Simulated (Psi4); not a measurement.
# C3H3N (acrylonitrile): PBE0/6-311+G(d,p), part 2 of 2

Psi4 1.11. The steps go on from the part before.

**3. The distorted shape: energy and forces at PBE0/6-311+G(d,p)**

job.inp reads:

```
memory 2.2 GB

molecule {
  C     -0.814541     1.046829    -0.542533
  C      0.371580     0.105220     0.289410
  C      0.413320    -1.315880     0.218830
  N      0.465120    -2.465750     0.175380
  H     -1.578331     0.583969    -1.155273
  H     -0.814201     2.126689    -0.464483
  H      1.135950     0.570750     0.902750
  units angstrom
  symmetry c1
}

set globals {
  basis                6-311+G**
  reference            rks
  puream               true
  e_convergence        1e-09
  d_convergence        1e-08
  scf_type             pk
  dft_radial_points    99
  dft_spherical_points 590
}

energy_value, wavefunction = gradient("pbe0", return_wfn=True)
oeprop(wavefunction, "MULLIKEN_CHARGES", "MAYER_INDICES", "LOWDIN_CHARGES")
```

Command:

```bash
$ psi4 job.inp job.out -n 1
```

job.out:

```text
Psi4 1.11 release

gradient() will perform analytic gradient computation.

   => Loading Basis Set <=

    Name: 6-311+G**
    Role: ORBITAL
    Keyword: BASIS

         ---------------------------------------------------------
                                   SCF
                              RKS Reference
                        1 Threads,   2098 MiB Core
         ---------------------------------------------------------

  ==> Geometry <==

    Molecular point group: c1
    Full point group: C1

    Geometry (in Angstrom), charge = 0, multiplicity = 1:

       Center              X                  Y                   Z               Mass
    ------------   -----------------  -----------------  -----------------  -----------------
         C           -0.906777871326     1.672684673538    -0.567458750332    12.000000000000
         C            0.279343128674     0.731075673538     0.264484249668    12.000000000000
         C            0.321083128674    -0.690024326462     0.193904249668    12.000000000000
         N            0.372883128674    -1.839894326462     0.150454249668    14.003074004430
         H           -1.670567871326     1.209824673538    -1.180198750332     1.007825032230
         H           -0.906437871326     2.752544673538    -0.489408750332     1.007825032230
         H            1.043713128674     1.196605673538     0.877824249668     1.007825032230

  Running in c1 symmetry.

  Rotational constants: A =      1.30240  B =      0.14367  C =      0.12940 [cm^-1]
  Rotational constants: A =  39044.93647  B =   4307.14283  C =   3879.21689 [MHz]
  Nuclear repulsion =   84.578612244909692

  Charge       = 0
  Multiplicity = 1
  Electrons    = 28
  Nalpha       = 14
  Nbeta        = 14

  ==> Algorithm <==

  SCF Algorithm Type is PK.
  DIIS enabled.
  MOM disabled.
  Fractional occupation disabled.
  Guess Type is SAD.
  Energy threshold   = 1.00e-09
  Density threshold  = 1.00e-08
  Integral threshold = 1.00e-12

  ==> Primary Basis <==

  Basis Set: 6-311+G**
    Blend: 6-311+G**
    Number of shells: 52
    Number of basis functions: 106
    Number of Cartesian functions: 110
    Spherical Harmonics?: true
    Max angular momentum: 2

  ==> DFT Potential <==

   => LibXC <=

    Version 7.1.2

   => Composite Functional: PBE0 <=

    PBE0 Hyb-GGA Exchange-Correlation Functional

    Deriv               =              1
    GGA                 =           TRUE
    Meta                =          FALSE

    Exchange Hybrid     =           TRUE
    MP2 Hybrid          =          FALSE

   => Exchange Functionals <=

    0.7500   Perdew, Burke & Ernzerhof

   => Exact (HF) Exchange <=

    0.2500               HF

   => Correlation Functionals <=

    1.0000   Perdew, Burke & Ernzerhof

   => LibXC Density Thresholds  <==

    XC_HYB_GGA_XC_PBEH:  1.00E-15

   => Molecular Quadrature <=

    Radial Scheme          =       TREUTLER
    Pruning Scheme         =           NONE
    Nuclear Scheme         =       TREUTLER

    Blocking Scheme        =         OCTREE
    BS radius alpha        =              1
    Pruning alpha          =              1
    Radial Points          =             99
    Spherical Points       =            590
    Total Points           =         394595
    Total Blocks           =           2807
    Max Points             =            256
    Max Functions          =            105
    Weights Tolerance      =       1.00E-15

  ==> Integral Setup <==

  Using in-core PK algorithm.
   Calculation information:
      Number of atoms:                   7
      Number of AO shells:              52
      Number of primitives:             94
      Number of atomic orbitals:       110
      Number of basis functions:       106

      Integral cutoff                 1.00e-12
      Number of threads:                 1

  Performing in-core PK
  Using 32165912 doubles for integral storage.
  We computed 861140 shell quartets total.
  Whereas there are 950131 unique shell quartets.

  ==> DiskJK: Disk-Based J/K Matrices <==

    J tasked:                  Yes
    K tasked:                  Yes
    wK tasked:                  No
    Memory [MiB]:              963
    Schwarz Cutoff:          1E-12

  Cached 50.0% of DFT collocation blocks in 0.481 [GiB].

  Minimum eigenvalue in the overlap matrix is 4.5828541417E-05.
  Reciprocal condition number of the overlap matrix is 5.8943810585E-06.
    Using symmetric orthogonalization.

  ==> Pre-Iterations <==

  SCF Guess: Superposition of Atomic Densities via on-the-fly atomic UHF (no occupation information).

   -------------------------
    Irrep   Nso     Nmo
   -------------------------
     A        106     106
   -------------------------
    Total     106     106
   -------------------------

  ==> Iterations <==

                        Total Energy        Delta E     RMS |[F,P]|

   @RKS iter SAD:  -169.46322542240151   -1.69463e+02   0.00000e+00
   @RKS iter   1:  -170.35878160797520   -8.95556e-01   6.06221e-03 DIIS/ADIIS
   @RKS iter   2:  -170.06916751689204    2.89614e-01   8.50745e-03 DIIS/ADIIS
   @RKS iter   3:  -170.47172408689019   -4.02557e-01   3.82502e-03 DIIS/ADIIS
   @RKS iter   4:  -170.57140523221875   -9.96811e-02   7.28468e-04 DIIS/ADIIS
   @RKS iter   5:  -170.56974064712873    1.66459e-03   9.14417e-04 DIIS/ADIIS
   @RKS iter   6:  -170.57443579679270   -4.69515e-03   1.51349e-04 DIIS/ADIIS
   @RKS iter   7:  -170.57459612435667   -1.60328e-04   3.97726e-05 DIIS
   @RKS iter   8:  -170.57460473200689   -8.60765e-06   1.26611e-05 DIIS
   @RKS iter   9:  -170.57460590440945   -1.17240e-06   1.08023e-06 DIIS
   @RKS iter  10:  -170.57460591138633   -6.97688e-09   2.11182e-07 DIIS
   @RKS iter  11:  -170.57460591166080   -2.74468e-10   3.06746e-08 DIIS
   @RKS iter  12:  -170.57460591166807   -7.27596e-12   7.44409e-09 DIIS
  Energy and wave function converged.

  ==> Post-Iterations <==

   Electrons on quadrature grid:
      Ntotal   =   27.9999999235 ; deviation = -7.646e-08

    Orbital Energies [Eh]
    ---------------------

    Doubly Occupied:

       1A    -14.393435     2A    -10.328146     3A    -10.321013
       4A    -10.274951     5A     -0.950985     6A     -0.794142
       7A     -0.703520     8A     -0.539107     9A     -0.470744
      10A     -0.456325    11A     -0.396850    12A     -0.391328
      13A     -0.358195    14A     -0.274592

    Virtual:

      15A     -0.119063    16A     -0.007912    17A      0.010651
      18A      0.030932    19A      0.042603    20A      0.065990
      21A      0.072502    22A      0.078000    23A      0.081947
      24A      0.102711    25A      0.109292    26A      0.112780
      27A      0.119030    28A      0.127120    29A      0.136150
      30A      0.154249    31A      0.191605    32A      0.199919
      33A      0.223139    34A      0.238759    35A      0.252946
      36A      0.260408    37A      0.269628    38A      0.306496
      39A      0.406849    40A      0.423495    41A      0.507704
      42A      0.524457    43A      0.533262    44A      0.570356
      45A      0.602499    46A      0.606791    47A      0.627297
      48A      0.665139    49A      0.719102    50A      0.735488
      51A      0.773438    52A      0.812438    53A      0.848599
      54A      0.881476    55A      0.907240    56A      0.942284
      57A      0.983561    58A      1.020133    59A      1.085977
      60A      1.136905    61A      1.203047    62A      1.256282
      63A      1.294974    64A      1.394459    65A      1.438129
      66A      1.457136    67A      1.465557    68A      1.519378
      69A      1.560743    70A      1.711219    71A      1.737744
      72A      1.825584    73A      1.842414    74A      1.894572
      75A      1.973921    76A      1.976760    77A      2.029671
      78A      2.079771    79A      2.103097    80A      2.183176
      81A      2.387688    82A      2.496899    83A      2.512068
      84A      2.556481    85A      2.576297    86A      2.613287
      87A      2.672178    88A      2.694878    89A      2.737800
      90A      2.823479    91A      2.848491    92A      2.901287
      93A      2.952481    94A      3.022792    95A      3.097061
      96A      3.245099    97A      3.715080    98A      3.784497
      99A      3.853416   100A      4.011826   101A      4.038383
     102A      4.608453   103A     23.696968   104A     23.831375
     105A     24.493176   106A     35.968895

    Final Occupation by Irrep:
              A
    DOCC [    14 ]
    NA   [    14 ]
    NB   [    14 ]

  @RKS Final Energy:  -170.57460591166807

   => Energetics <=

    Nuclear Repulsion Energy =             84.5786122449096922
    One-Electron Energy =                -396.0714747880363120
    Two-Electron Energy =                 158.9937924834882779
    DFT Exchange-Correlation Energy =     -18.0755358520297058
    Empirical Dispersion Energy =           0.0000000000000000
    VV10 Nonlocal Energy =                  0.0000000000000000
    Total Energy =                       -170.5746059116680726

Computation Completed

Properties will be evaluated at   0.000000,   0.000000,   0.000000 [a0]

Properties computed using the SCF density matrix

 Multipole Moments:

 ------------------------------------------------------------------------------------
     Multipole            Electronic (a.u.)      Nuclear  (a.u.)        Total (a.u.)
 ------------------------------------------------------------------------------------

 L = 1.  Multiply by 2.5417464519 to convert [e a0] to [Debye]
 Dipole X            :          1.1613416           -1.4384981           -0.2771565
 Dipole Y            :         -3.2317980            4.8417256            1.6099276
 Dipole Z            :          0.6483388           -0.7427096           -0.0943708
 Magnitude           :                                                    1.6363338

 ------------------------------------------------------------------------------------

	total time  =         17 seconds =       0.28 minutes

         ------------------------------------------------------------
                                   SCF GRAD
         ------------------------------------------------------------

  ==> Geometry <==

    Molecular point group: c1
    Full point group: C1

    Geometry (in Angstrom), charge = 0, multiplicity = 1:

       Center              X                  Y                   Z               Mass
    ------------   -----------------  -----------------  -----------------  -----------------
         C           -0.906777871326     1.672684673538    -0.567458750332    12.000000000000
         C            0.279343128674     0.731075673538     0.264484249668    12.000000000000
         C            0.321083128674    -0.690024326462     0.193904249668    12.000000000000
         N            0.372883128674    -1.839894326462     0.150454249668    14.003074004430
         H           -1.670567871326     1.209824673538    -1.180198750332     1.007825032230
         H           -0.906437871326     2.752544673538    -0.489408750332     1.007825032230
         H            1.043713128674     1.196605673538     0.877824249668     1.007825032230

  Nuclear repulsion =   84.578612244909692

  ==> Basis Set <==

  Basis Set: 6-311+G**
    Blend: 6-311+G**
    Number of shells: 52
    Number of basis functions: 106
    Number of Cartesian functions: 110
    Spherical Harmonics?: true
    Max angular momentum: 2

  ==> DirectJKGrad: Integral-Direct SCF Gradients <==

    Gradient:                    1
    J tasked:                  Yes
    K tasked:                  Yes
    wK tasked:                  No
    Integrals threads:           1
    Schwarz Cutoff:          1E-12

  ==> DFT Potential <==

   => LibXC <=

    Version 7.1.2

   => Composite Functional: PBE0 <=

    PBE0 Hyb-GGA Exchange-Correlation Functional

    Deriv               =              1
    GGA                 =           TRUE
    Meta                =          FALSE

    Exchange Hybrid     =           TRUE
    MP2 Hybrid          =          FALSE

   => Exchange Functionals <=

    0.7500   Perdew, Burke & Ernzerhof

   => Exact (HF) Exchange <=

    0.2500               HF

   => Correlation Functionals <=

    1.0000   Perdew, Burke & Ernzerhof

   => LibXC Density Thresholds  <==

    XC_HYB_GGA_XC_PBEH:  1.00E-15

   => Molecular Quadrature <=

    Radial Scheme          =       TREUTLER
    Pruning Scheme         =           NONE
    Nuclear Scheme         =       TREUTLER

    Blocking Scheme        =         OCTREE
    BS radius alpha        =              1
    Pruning alpha          =              1
    Radial Points          =             99
    Spherical Points       =            590
    Total Points           =         394595
    Total Blocks           =           2807
    Max Points             =            256
    Max Functions          =            105
    Weights Tolerance      =       1.00E-15

  -Total Gradient:
     Atom            X                  Y                   Z
    ------   -----------------  -----------------  -----------------
       1       -0.106337824579     0.085649126559    -0.074497130127
       2        0.105063461664    -0.068986044030     0.074725573037
       3        0.009032182125    -0.034527104469     0.004370790780
       4       -0.001292121127     0.016297110571     0.000191747226
       5       -0.003684100061     0.008605405920    -0.002175994775
       6       -0.007575291107     0.000419025135    -0.005714144034
       7        0.004794717592    -0.007458343182     0.003099875875

	total time  =          6 seconds =       0.10 minutes

Properties will be evaluated at   0.000000,   0.000000,   0.000000 [a0]
OEProp: No title given, name of density matrix used for the following properties is 'SCF density'
  Mulliken Charges: (a.u.)
   Center  Symbol    Alpha    Beta     Spin     Total
       1     C     3.17093  3.17093  0.00000 -0.34186
       2     C     2.94472  2.94472  0.00000  0.11055
       3     C     3.03558  3.03558  0.00000 -0.07115
       4     N     3.65138  3.65138  0.00000 -0.30276
       5     H     0.40166  0.40166  0.00000  0.19668
       6     H     0.40159  0.40159  0.00000  0.19682
       7     H     0.39413  0.39413  0.00000  0.21173

   Total alpha = 14.00000, Total beta = 14.00000, Total charge =  0.00000

  Lowdin Charges: (a.u.)
   Center  Symbol    Alpha    Beta     Spin     Total
       1     C     2.99315  2.99315  0.00000  0.01370
       2     C     3.04124  3.04124  0.00000 -0.08249
       3     C     3.04256  3.04256  0.00000 -0.08513
       4     N     3.52918  3.52918  0.00000 -0.05837
       5     H     0.46719  0.46719  0.00000  0.06563
       6     H     0.47084  0.47084  0.00000  0.05831
       7     H     0.45583  0.45583  0.00000  0.08835

  Total alpha = 14.00000, Total beta = 14.00000, Total charge =  0.00000

  Mayer Bond Indices:

  Irrep: 1 Size: 7 x 7

                 1                   2                   3                   4                   5

    1     0.00000000000000     1.60951807883647     0.27054933789629     0.14503377452923     0.92738915989791
    2     1.60951807883647     0.00000000000000     1.07223622411757     0.03400390222801    -0.01657505624392
    3     0.27054933789629     1.07223622411757     0.00000000000000     2.37505351885953     0.03202934301592
    4     0.14503377452923     0.03400390222801     2.37505351885953     0.00000000000000     0.00100962411888
    5     0.92738915989791    -0.01657505624392     0.03202934301592     0.00100962411888     0.00000000000000
    6     0.93860027962051    -0.00588949729213     0.00411330301795     0.00419516337836    -0.00134948427197
    7     0.02154356506156     0.90635075577104     0.00127112091841     0.01307509833274     0.00333119977454

                 6                   7

    1     0.93860027962051     0.02154356506156
    2    -0.00588949729213     0.90635075577104
    3     0.00411330301795     0.00127112091841
    4     0.00419516337836     0.01307509833274
    5    -0.00134948427197     0.00333119977454
    6     0.00000000000000    -0.00040777197745
    7    -0.00040777197745     0.00000000000000

  Atomic Valences:

 #  #
 Irrep: 1
      1:    3.912634195841972
      2:    3.599644407417045
      3:    3.755252847825667
      4:    2.572371081446761
      5:    0.945834786291360
      6:    0.939261992475280
      7:    0.945163967880838

    Psi4 run time: 0:00:22.86
```

Wall time 24 s (1 thread of Intel Xeon 6975P-C (Granite Rapids), shared host); peak memory 0.96 GiB.

**4. Summary of results**

This closing draws on all 2 parts.

At PBE0/6-311+G**:

```
                                                         quantity          value
                                        first shape: total energy  -170.66583 Eh
                                       first shape: dipole moment         4.05 D
                                         first shape: HOMO energy       -8.50 eV
                                         first shape: LUMO energy       -1.76 eV
                                       first shape: HOMO–LUMO gap        6.74 eV
                                    distorted shape: total energy  -170.57461 Eh
                                   distorted shape: dipole moment         4.16 D
                                     distorted shape: HOMO energy       -7.47 eV
                                     distorted shape: LUMO energy       -3.24 eV
                                   distorted shape: HOMO–LUMO gap        4.23 eV
                        distorted shape: largest force on an atom     7.998 eV/Å
energy change with the C1–C2 bond stretched from 1.329 to 1.728 Å       2.482 eV
```

What this shows: With the C1–C2 bond stretched from 1.329 to 1.728 Å the energy rises by 2.48 eV (57 kcal/mol). The first shape isn't relaxed at this level, so the change isn't measured from a minimum. Mulliken charges (first shape) run from -0.36 on C1 to +0.21 on C2; in a basis this large or diffuse they mean little. The measured dipole moment is 3.87 D (NIST CCCBDB); the computed value is 0.18 D (5 %) too high.
